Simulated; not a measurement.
# AlSi (sextet): one geometry, many settings

Aim: run AlSi (sextet) at one geometry under a spread of methods and options, and see what each costs and gives.

Method: the settings change from run to run; program: unnamed code, Gaussian basis.

16 further runs of the same task are left out: 7 that didn't finish, 9 set aside as unsound or not needed. Runs told in other sessions of the task aren't counted.

## 1. The geometry

The geometry is a PBE0/def2-TZVP stationary point (not a proven minimum) of the parent state, kept for this charge and spin.

2 atoms, charge 0, spin multiplicity 6.

Atoms are counted from 1 here; the program's logs count them from 0.

Bond lengths: Si1–Al2 2.416 Å.

## 2. FCI/6-31G

in.yaml

```yaml
crystal:
  periodic: [false, false, false]
  atoms:
    - {symbol: Si, position_ang: [0.000000, 0.000000, 0.000000]}
    - {symbol: Al, position_ang: [0.000000, 0.000000, 2.416200]}
basis:
  gaussian: {orbitals: 6-31G}
magnetization: {spin_polarized: false, initial_magnetization: 5}
correlation: {method: fci, electrons: outside_noble_gas}
```

The run is started by

```console
dft run in.yaml --threads 1 --pin off --events-out ev --progress --plain --max-ram 2393MiB
```

Log:

```text
Functional definition: HF
  name "HF"
  cite "Fock, Z. Phys. 61, 126 (1930) doi:10.1007/BF01340294"
  parent pbe
  exchange = exact_x
  correlation = 0
494 factors; integrals over basis functions are off by at most 1.0e-7 eV
mean field evaluation 1: about -14438.4842 eV, gradient 7.3e0 eV
mean field evaluation 2: about -14438.4870 eV, gradient 7.3e0 eV
mean field evaluation 4: about -14439.5754 eV, gradient 6.7e-1 eV
mean field evaluation 8: about -14439.5959 eV, gradient 1.4e-2 eV
mean field evaluation 16: about -14439.5948 eV, gradient 2.0e-1 eV
mean field -14439.59592530 eV, -530.6453627453 hartree, gradient 2.4e-6 eV, S^2 8.750000; 2 other end points of the search recorded, 0 dependent functions left out
mean field evaluation 32: about -14439.6072 eV, gradient 2.4e-1 eV
10 core orbitals not correlated: weight in the atoms' cores, before any rotation towards them, 1.000 or more for the frozen orbitals, at most 0.000 for the correlated occupied ones
reference -14439.59592530 eV, -530.6453627453 hartree; 6, 1 occupied and 10, 15 virtual orbitals, 494 factors
state -14440.67887051 eV, -530.6851602476 hartree
Total energy: -14440.67887051 eV, -530.6851602476 hartree
```

Run time: 2.9 s. Hardware: 1 thread of Arm Neoverse N1, shared host.

From the report: 32,032 determinants, symmetry B2.

## 3. CASSCF(5,9)/cc-pVDZ

in.yaml

```yaml
crystal:
  periodic: [false, false, false]
  atoms:
    - {symbol: Si, position_ang: [0.000000, 0.000000, 0.000000]}
    - {symbol: Al, position_ang: [0.000000, 0.000000, 2.416200]}
basis:
  gaussian: {orbitals: cc-pVDZ}
magnetization: {spin_polarized: false, initial_magnetization: 5}
correlation: {active_space: {window: {electrons: 5, orbitals: 9}, states: [{multiplicity: 6, weights: [0.5, 0.5, 0.5, 0.5]}], root: 0}}
scf: {lower_state_search: off}
output: {forces: true}
```

The command is unchanged.

Log:

```text
Functional definition: HF
  name "HF"
  cite "Fock, Z. Phys. 61, 126 (1930) doi:10.1007/BF01340294"
  parent pbe
  exchange = exact_x
  correlation = 0
these checks for a lower state are left out or cut short: stability, starts, cluster_reference, orbital_swaps, neighbouring_geometries, increment
660 factors; integrals over basis functions are off by at most 1.1e-7 eV
mean field evaluation 1: about -14439.7094 eV, gradient 7.1e0 eV
mean field evaluation 2: about -14439.8283 eV, gradient 7.2e0 eV
mean field evaluation 4: about -14440.7863 eV, gradient 7.8e-1 eV
mean field evaluation 8: about -14440.8238 eV, gradient 2.1e-1 eV
mean field evaluation 16: about -14440.8281 eV, gradient 2.5e-6 eV
mean field -14440.82805704 eV, -530.6906427513 hartree, gradient 2.8e-6 eV, S^2 8.750000; 0 other end points of the search recorded, 0 dependent functions left out
reference -14440.82805704 eV, -530.6906427513 hartree; 16, 11 occupied and 20, 25 virtual orbitals, 660 factors
state -14440.96215396 eV, -530.6955707222 hartree
state -14440.95845421 eV, -530.6954347589 hartree
state -14437.99464862 eV, -530.5865169123 hartree
state -14437.87528590 eV, -530.5821304135 hartree
the calculation of the forces begins
Total energy: -14440.96215396 eV, -530.6955707222 hartree
Atom 0 at     0.000000     0.000000     0.000000 Å, force    -0.000000    -0.000000     0.025509 eV/Å
Atom 1 at     0.000000     0.000000     2.416200 Å, force     0.000000     0.000000    -0.025509 eV/Å
Dipole moment:    -0.000000    -0.000000     0.072624 e Å
Checks for a lower state left out: stability, starts, cluster_reference, orbital_swaps, neighbouring_geometries, increment
```

It took 4.2 s on 1 thread of Arm Neoverse N1, shared host.

From the report: 126 determinants; active occupations (of the averaged states) 0.99, 0.99, 0.75, 0.75, 0.74, 0.74, 0.02, 0.01, 0.01.

## 4. CCSDT(Q) on UHF/def2-SVP

in.yaml

```yaml
crystal:
  periodic: [false, false, false]
  atoms:
    - {symbol: Si, position_ang: [0.000000, 0.000000, 0.000000]}
    - {symbol: Al, position_ang: [0.000000, 0.000000, 2.416200]}
basis:
  gaussian: {orbitals: def2-SVP}
magnetization: {spin_polarized: true, initial_magnetization: 5}
correlation: {method: ccsdt_q, electrons: outside_noble_gas, diis_vectors: 2}
scf: {omitted_lower_state_checks: [cluster_reference]}
```

The command is unchanged.

Log:

```text
Functional definition: HF
  name "HF"
  cite "Fock, Z. Phys. 61, 126 (1930) doi:10.1007/BF01340294"
  parent pbe
  exchange = exact_x
  correlation = 0
these checks for a lower state are left out or cut short: cluster_reference
512 factors; integrals over basis functions are off by at most 1.7e-7 eV
mean field evaluation 1: about -14435.4097 eV, gradient 5.3e0 eV
mean field evaluation 2: about -14435.4429 eV, gradient 5.4e0 eV
mean field evaluation 4: about -14436.0311 eV, gradient 8.8e-1 eV
mean field evaluation 8: about -14436.0628 eV, gradient 9.3e-2 eV
mean field evaluation 16: about -14435.6820 eV, gradient 4.2e0 eV
mean field evaluation 32: about -14436.0637 eV, gradient 3.2e-6 eV
mean field -14436.06368259 eV, -530.5155552198 hartree, gradient 3.2e-6 eV, S^2 8.752605; 2 other end points of the search recorded, 0 dependent functions left out
10 core orbitals not correlated: weight in the atoms' cores, before any rotation towards them, 1.000 or more for the frozen orbitals, at most 0.000 for the correlated occupied ones
reference -14436.06368259 eV, -530.5155552198 hartree; 6, 1 occupied and 20, 25 virtual orbitals, 512 factors
second order -1.75327345 eV of doubles, -0.00000000 eV of singles
cycle   1  -2.10871742 eV  change   -3.6e-1 eV  update   6.7e-2
cycle   2  -2.35270333 eV  change   -2.4e-1 eV  update   3.7e-2
cycle   3  -2.39594410 eV  change   -4.3e-2 eV  update   2.1e-2
cycle   4  -2.42318918 eV  change   -2.7e-2 eV  update   1.2e-2
cycle   5  -2.42759624 eV  change   -4.4e-3 eV  update   6.7e-3
cycle   6  -2.42359383 eV  change    4.0e-3 eV  update   3.4e-3
cycle   7  -2.42007767 eV  change    3.5e-3 eV  update   2.1e-3
cycle   8  -2.41955494 eV  change    5.2e-4 eV  update   9.8e-4
cycle   9  -2.41904371 eV  change    5.1e-4 eV  update   5.8e-4
cycle  10  -2.41866581 eV  change    3.8e-4 eV  update   3.8e-4
cycle  11  -2.41842370 eV  change    2.4e-4 eV  update   2.3e-4
cycle  12  -2.41822327 eV  change    2.0e-4 eV  update   1.7e-4
cycle  13  -2.41805508 eV  change    1.7e-4 eV  update   1.0e-4
cycle  14  -2.41801559 eV  change    3.9e-5 eV  update   6.4e-5
cycle  15  -2.41799405 eV  change    2.2e-5 eV  update   4.3e-5
cycle  16  -2.41800340 eV  change   -9.4e-6 eV  update   2.5e-5
cycle  17  -2.41800945 eV  change   -6.0e-6 eV  update   1.6e-5
cycle  18  -2.41802297 eV  change   -1.4e-5 eV  update   1.0e-5
cycle  19  -2.41803080 eV  change   -7.8e-6 eV  update   7.0e-6
cycle  20  -2.41803508 eV  change   -4.3e-6 eV  update   4.5e-6
cycle  21  -2.41803938 eV  change   -4.3e-6 eV  update   3.3e-6
cycle  22  -2.41804098 eV  change   -1.6e-6 eV  update   1.7e-6
cycle  23  -2.41804110 eV  change   -1.2e-7 eV  update   1.1e-6
cycle  24  -2.41804135 eV  change   -2.5e-7 eV  update   7.4e-7
perturbative correction -0.00496774 eV, -0.0001825612 hartree
Total energy: -14438.48669168 eV, -530.6045991615 hartree
Checks for a lower state left out: cluster_reference
```

It took 4.3 s on 1 thread of Arm Neoverse N1, shared host.

From the report: ⟨S²⟩ of the determinant 8.753 (pure sextet: 8.75); correlation -2.4230 eV; T1 0.039; largest double amplitude 0.09.

## 5. CASCI(7,8)/def2-SVP

in.yaml

```yaml
crystal:
  periodic: [false, false, false]
  atoms:
    - {symbol: Si, position_ang: [0.000000, 0.000000, 0.000000]}
    - {symbol: Al, position_ang: [0.000000, 0.000000, 2.416200]}
basis:
  gaussian: {orbitals: def2-SVP}
magnetization: {spin_polarized: false, initial_magnetization: 5}
correlation: {active_space: {window: {electrons: 7, orbitals: 8}, fixed_orbitals: true, states: [{multiplicity: 6, weights: [0.5, 0.5, 1, 1]}, {multiplicity: 8, weights: [1]}], root: 1}}
```

Same command.

Log:

```text
Functional definition: HF
  name "HF"
  cite "Fock, Z. Phys. 61, 126 (1930) doi:10.1007/BF01340294"
  parent pbe
  exchange = exact_x
  correlation = 0
512 factors; integrals over basis functions are off by at most 1.7e-7 eV
mean field evaluation 1: about -14435.1473 eV, gradient 7.1e0 eV
mean field evaluation 2: about -14435.1765 eV, gradient 7.1e0 eV
mean field evaluation 4: about -14436.0031 eV, gradient 7.6e-1 eV
mean field evaluation 8: about -14436.0354 eV, gradient 2.0e-1 eV
mean field evaluation 16: about -14435.3693 eV, gradient 5.4e0 eV
mean field evaluation 32: about -14436.0387 eV, gradient 2.5e-6 eV
mean field -14436.03874387 eV, -530.5146387386 hartree, gradient 2.5e-6 eV, S^2 8.750000; 2 other end points of the search recorded, 0 dependent functions left out
reference -14436.03874387 eV, -530.5146387386 hartree; 16, 11 occupied and 20, 25 virtual orbitals, 512 factors
state -14436.28632277 eV, -530.5237370955 hartree
state -14435.94142950 eV, -530.5110625017 hartree
state -14433.22485797 eV, -530.4112303392 hartree
state -14433.18004483 eV, -530.4095834867 hartree
state -14429.48111737 eV, -530.2736504099 hartree
Total energy: -14435.94142950 eV, -530.5110625017 hartree
```

Wall time 0.51 s (1 thread of Arm Neoverse N1, shared host).

From the report: 56 determinants; active occupations (of the averaged states) 1.65, 1.08, 0.99, 0.84, 0.84, 0.79, 0.79, 0.01.

## 6. NEVPT4(SD)(7,8)/cc-pVDZ

in.yaml

```yaml
crystal:
  periodic: [false, false, false]
  atoms:
    - {symbol: Si, position_ang: [0.000000, 0.000000, 0.000000]}
    - {symbol: Al, position_ang: [0.000000, 0.000000, 2.416200]}
basis:
  gaussian: {orbitals: cc-pVDZ}
magnetization: {spin_polarized: false, initial_magnetization: 5}
correlation: {method: fic_nevpt4_sd, electrons: outside_noble_gas, active_space: {window: {electrons: 7, orbitals: 8}, states: [{multiplicity: 6, weights: [1, 0.5, 1]}, {multiplicity: 8, weights: [1]}], root: 1}}
scf: {lower_state_search: light}
```

Launched as before.

Log:

```text
Functional definition: HF
  name "HF"
  cite "Fock, Z. Phys. 61, 126 (1930) doi:10.1007/BF01340294"
  parent pbe
  exchange = exact_x
  correlation = 0
660 factors; integrals over basis functions are off by at most 1.1e-7 eV
mean field evaluation 1: about -14439.7094 eV, gradient 7.1e0 eV
mean field evaluation 2: about -14439.8283 eV, gradient 7.2e0 eV
mean field evaluation 4: about -14440.7863 eV, gradient 7.8e-1 eV
mean field evaluation 8: about -14440.8238 eV, gradient 2.1e-1 eV
mean field evaluation 16: about -14440.8281 eV, gradient 2.5e-6 eV
mean field evaluation 32: about -14440.8009 eV, gradient 8.9e-1 eV
mean field -14440.82805704 eV, -530.6906427513 hartree, gradient 2.8e-6 eV, S^2 8.750000; 2 other end points of the search recorded, 0 dependent functions left out
reference -14440.82805704 eV, -530.6906427513 hartree; 16, 11 occupied and 20, 25 virtual orbitals, 660 factors
state -14441.23154246 eV, -530.7054705672 hartree
state -14441.15159565 eV, -530.7025325761 hartree
state -14438.63922270 eV, -530.6102045731 hartree
state -14441.23154246 eV, -530.7054705672 hartree; corrected -14443.34938314 eV, -530.7832997767 hartree
state -14441.15159565 eV, -530.7025325761 hartree; corrected -14443.34559572 eV, -530.7831605914 hartree
state -14438.63922270 eV, -530.6102045731 hartree; corrected -14440.58899418 eV, -530.6818573533 hartree
state -14435.18087887 eV, -530.4831127816 hartree
state -14435.18087887 eV, -530.4831127816 hartree; corrected -14436.41390907 eV, -530.5284258056 hartree
Total energy: -14443.34559572 eV, -530.7831605914 hartree
```

Wall time 5.5 s (1 thread of Arm Neoverse N1, shared host).

From the report: 56 determinants; active occupations (of the averaged states) 1.62, 1.07, 1.00, 0.99, 0.86, 0.78, 0.66, 0.02.

(Continued in part 2 of 2.)
